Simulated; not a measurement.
According to PBEsol (plane waves, PAW), SrTiO3 in the cubic perovskite structure (Pm-3m) relaxes to a = 3.891 Å. Sr has 12 nearest neighbours from 2.75 Å (cuboctahedral); Ti has 6 nearest neighbours from 1.95 Å (octahedral). Against the elements it lies at -3.21 eV/atom, with no fitted shifts.

The Kohn–Sham gap is 1.86 eV (indirect). The valence maximum lies at R and the conduction minimum at Γ. HSE06 on the same cell gives 3.36 eV. Gap from PBEsol with spin–orbit coupling: 1.84 eV.

An equation-of-state fit gives a bulk modulus of 186 GPa. The relaxed-ion elastic constants in GPa are C11 = 351, C12 = 104, C44 = 114. The elastic constants imply a Debye temperature near 693 K. Perturbation theory gives ε∞ = 6.31. Born charges are Sr +2.56, Ti +7.31, O -3.29 e. The phonon dispersion is unstable, down to 86i cm⁻¹. Without the LO–TO term the highest mode at Γ lies at 534 cm⁻¹.

Measured, for comparison: gap (eV) 3.59 [indirect; static lattice; as given in Anna Miglio, Véronique Brousseau-Couture, Emile Godbout et al., npj Computational Materials (2020), arXiv:2011.12765] against 1.86 (1.84 with spin–orbit coupling); HSE06 3.36; a (Å) 3.890 [0 K or low temperature; 0 K; as given in D. I. Bilc, R. Orlando, R. Shaltaf et al., Physical Review B (2008), arXiv:0805.0753] against 3.891; ε∞ 5.20 [temperature not stated; as given in Aleksandr Pishtshev, Physica B Condensed Matter (2010), arXiv:1006.0353] against 6.31. The calculation is for a static lattice.

The cell was relaxed with PBEsol under the symmetry of its start. The run is not spin-polarised. The references are the lowest solids computed at this level, not always the standard phases (solids in place of the gases). Scalar-relativistic: spin–orbit coupling is off unless named, which matters more the heavier the elements.

Potentials: the earlier of the program's two PAW sets. The files were generated under PBE; for other functionals the program regenerates the frozen cores, and for LDA and PBEsol the local potential too.
